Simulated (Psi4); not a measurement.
# SiS (SMILES [Si-]#[S+]) at r2SCAN/cc-pVTZ

What is the energy change on altering one bond length of SiS at r2SCAN/cc-pVTZ? 

Program for the calculation: Psi4 1.11.

**What was measured.**

NIST CCCBDB quotes, for the gas: dipole moment 1.73 D.

The results are compared with them further down.

## 1. The molecule

SiS: 2 atoms, total charge 0, spin state singlet. As SMILES, `[Si-]#[S+]`. Geometry: the measured bond length.

Bond lengths: Si1–S2 1.929 Å.

## 2. Energy and gradient at r2SCAN/cc-pVTZ

Contents of calc.dat:

```
memory 1600 MB

molecule molecule1 {
  0 1
  Si     0.000000     0.000000     0.000000
  S      0.000000     0.000000     1.929321
  symmetry c1
  no_reorient
  no_com
}

set {
  basis cc-pVTZ
  puream true
  e_convergence 1e-09
  d_convergence 1e-08
  scf_type pk
  dft_radial_points 99
  dft_spherical_points 590
}

energy_value, wavefunction = gradient('r2scan', return_wfn=True)
oeprop(wavefunction, 'DIPOLE', 'LOWDIN_CHARGES', 'WIBERG_LOWDIN_INDICES')
```

Started as:

```
$ psi4 -n 1 calc.dat calc.out
```

calc.out:

```text
[...]
  Running in c1 symmetry.
[...]
  Nuclear repulsion =   61.439073741528752
[...]
  Multiplicity = 1
[...]
  Nalpha       = 15
  Nbeta        = 15
[...]
    Number of basis functions: 68
[...]
   @RKS iter   1:  -687.55861243501010   -2.06510e-01   6.85695e-03 DIIS/ADIIS
[...]
   @RKS iter  10:  -687.66524942429044   -3.17186e-11   9.72854e-09 DIIS
[...]
    Orbital Energies [Eh]
    ---------------------
    Doubly Occupied:
       1A    -88.559562     2A    -65.883751     3A     -7.853139
       4A     -5.795873     5A     -5.795873     6A     -5.794440
       7A     -5.247391     8A     -3.591247     9A     -3.591247
      10A     -3.584353    11A     -0.679806    12A     -0.412130
      13A     -0.275656    14A     -0.275656    15A     -0.263188
[...]
  @RKS Final Energy:  -687.66524942429044
   => Energetics <=
    Nuclear Repulsion Energy =             61.4390737415287518
    One-Electron Energy =               -1073.4901073367309436
    Two-Electron Energy =                 370.8712880900707205
    DFT Exchange-Correlation Energy =     -46.4855039191589441
    Empirical Dispersion Energy =           0.0000000000000000
    VV10 Nonlocal Energy =                  0.0000000000000000
    Total Energy =                       -687.6652494242904368
[...]
  -Total Gradient:
     Atom            X                  Y                   Z
    ------   -----------------  -----------------  -----------------
       1       -0.000000000001     0.000000000000     0.008565782081
       2        0.000000000000     0.000000000000    -0.008655325184
[...]
 Multipole Moments:
 ------------------------------------------------------------------------------------
     Multipole            Electronic (a.u.)      Nuclear  (a.u.)        Total (a.u.)
 ------------------------------------------------------------------------------------
 L = 1.  Multiply by 2.5417464519 to convert [e a0] to [Debye]
 Dipole X            :         -0.0000000            0.0000000           -0.0000000
 Dipole Y            :         -0.0000000            0.0000000           -0.0000000
 Dipole Z            :        -58.9462492           58.3342128           -0.6120365
 Magnitude           :                                                    0.6120365
[...]
```

It took 36 s on 1 thread of Intel Xeon Platinum 8259CL at 2.50GHz (Skylake/Cascade Lake), shared host; peak memory 0.96 GiB.

## 3. The distorted shape

Contents of input.inp:

```
memory 1600 mb

molecule molecule1 {
  Si     0.000000     0.000000    -1.543479
  S      0.000000     0.000000     1.929321
  units angstrom
  symmetry c1
  no_reorient
  no_com
}

set {
  basis                cc-pVTZ
  puream               true
  e_convergence        1e-09
  d_convergence        1e-08
  scf_type             pk
  dft_radial_points    99
  dft_spherical_points 590
}

e_tot, wfn = gradient('r2scan', return_wfn=True)
oeprop(wfn, 'MULLIKEN_CHARGES', 'QUADRUPOLE', 'LOWDIN_CHARGES', title='R2SCAN')
print_variables()
```

Started as:

```
$ psi4 -i input.inp -o input.out -n 1
```

input.out, cut to the lines that bear on the results:

```text
[...]
  Running in c1 symmetry.
[...]
  Nuclear repulsion =   34.132600550011517
[...]
  Multiplicity = 1
[...]
  Nalpha       = 15
  Nbeta        = 15
[...]
    Number of basis functions: 68
[...]
   @RKS iter   1:  -686.75003621284770    8.94185e-02   1.08189e-02 DIIS/ADIIS
[...]
   @RKS iter  55:  -687.43607447832676   -2.23963e-11   2.20100e-09 DIIS
[...]
  @RKS Final Energy:  -687.43607447832676
   => Energetics <=
    Nuclear Repulsion Energy =             34.1326005500115173
    One-Electron Energy =               -1018.2104319263291927
    Two-Electron Energy =                 342.8570383958544880
    DFT Exchange-Correlation Energy =     -46.2152814978635149
    Empirical Dispersion Energy =           0.0000000000000000
    VV10 Nonlocal Energy =                  0.0000000000000000
    Total Energy =                       -687.4360744783267592
[...]
  -Total Gradient:
     Atom            X                  Y                   Z
    ------   -----------------  -----------------  -----------------
       1       -0.000000000008     0.000000000025    -0.051934058890
       2        0.000000000013    -0.000000000039     0.051825012820
[...]
 Multipole Moments:
 ------------------------------------------------------------------------------------
     Multipole            Electronic (a.u.)      Nuclear  (a.u.)        Total (a.u.)
 ------------------------------------------------------------------------------------
 L = 1.  Multiply by 2.5417464519 to convert [e a0] to [Debye]
 Dipole X            :         -0.0000000            0.0000000           -0.0000000
 Dipole Y            :          0.0000000            0.0000000            0.0000000
 Dipole Z            :        -19.6227401           17.4996765           -2.1230636
 Magnitude           :                                                    2.1230636
 L = 2.  Multiply by 1.3450342976 to convert [e a0^2] to [Debye ang]
 Quadrupole XX       :        -20.1385703            0.0000000          -20.1385703
 Quadrupole XY       :         -0.0000000            0.0000000           -0.0000000
[...]
  Mulliken Charges: (a.u.)
   Center  Symbol    Alpha    Beta     Spin     Total
[...]
```

Run time: 70 s. Hardware: 1 thread of Intel Xeon Platinum 8259CL at 2.50GHz (Skylake/Cascade Lake), shared host; peak memory 0.92 GiB.

## 4. What came out

Level: r2SCAN/cc-pVTZ.

| quantity | value |
| --- | --- |
| first shape: total energy | -687.66525 Eh |
| first shape: dipole moment | 1.56 D |
| first shape: HOMO energy | -7.16 eV |
| first shape: LUMO energy | -3.01 eV |
| first shape: HOMO–LUMO gap | 4.15 eV |
| first shape: largest force on an atom | 0.445 eV/Å |
| distorted shape: total energy | -687.43607 Eh |
| distorted shape: dipole moment | 5.40 D |
| distorted shape: HOMO energy | -5.66 eV |
| distorted shape: LUMO energy | -5.17 eV |
| distorted shape: HOMO–LUMO gap | 0.49 eV |
| distorted shape: largest force on an atom | 2.671 eV/Å |
| energy change with the Si1–S2 bond stretched from 1.929 to 3.473 Å | 6.236 eV |

One bond (distorted shape) is far stretched, which a spin-restricted single reference describes badly; a broken-symmetry solution may lie lower. With the Si1–S2 bond stretched from 1.929 to 3.473 Å the energy rises by 6.24 eV (144 kcal/mol). The first shape isn't relaxed at this level, so the change isn't measured from a minimum. A restricted reference can't describe the breaking bond well at this length. The largest force (first shape) is 0.45 eV/Å: the shape isn't a stationary point for this species at this level. The measured dipole moment is 1.73 D (NIST CCCBDB); the computed value is 0.17 D (10 %) too low.
